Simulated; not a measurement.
We consider hcp Ti, described by r²SCAN (PAW).

Run with plane-wave cutoff 600 eV, 24×24×14 k mesh (along the axes of the cell as run), Fermi–Dirac smearing of width 0.032 eV, no spin polarisation, scalar-relativistic PAW data made under PBE.

Computed at the level's own relaxed cell.

Elastic tensor (GPa, Voigt notation, ions relaxed):

```
  187.5    89.1    77.4     0.0     0.0     0.0
   89.1   187.5    77.4     0.0     0.0     0.0
   77.4    77.4   191.4     0.0     0.0     0.0
    0.0     0.0     0.0    51.7     0.0     0.0
    0.0     0.0     0.0     0.0    51.7     0.0
    0.0     0.0     0.0     0.0     0.0    49.2
```

**Question.** Work out the Voigt, Reuss and Hill averages of the bulk and shear moduli, Young's modulus and Poisson's ratio from the printed constants.

**Answer.** K_V = [C11 + C22 + C33 + 2(C12 + C13 + C23)]/9 = [566.4 + 2 × 243.9]/9 = 117.1 GPa. G_V = [566.4 − 243.9 + 3 × 152.6]/15 = 52.0 GPa. From the compliances S = C⁻¹, K_R = 117.1 and G_R = 51.8 GPa. Hill means: K = 117.1, G = 51.9 GPa. E = 9KG/(3K + G) = 136 GPa, ν = (3K − 2G)/(6K + 2G) = 0.31, K/G = 2.26.

Measured, for comparison: elastic constant C11 176 GPa, elastic constant C12 87 GPa, elastic constant C44 51 GPa, elastic constant C33 191 GPa (4 K, no zero-point or thermal correction; as tabulated in Ferrari et al. (2019), arXiv:1905.01197). Computed less measured: elastic constant C11 +7 %, elastic constant C12 +2.4 %, elastic constant C44 +1.4 %, elastic constant C33 the same to the nearest GPa. A static lattice is as a rule a little smaller and stiffer than an uncorrected measurement, which can account for part of this in the elastic constant C12, elastic constant C44.

Computed values are for the static lattice.

The program is a code for electronic structure.
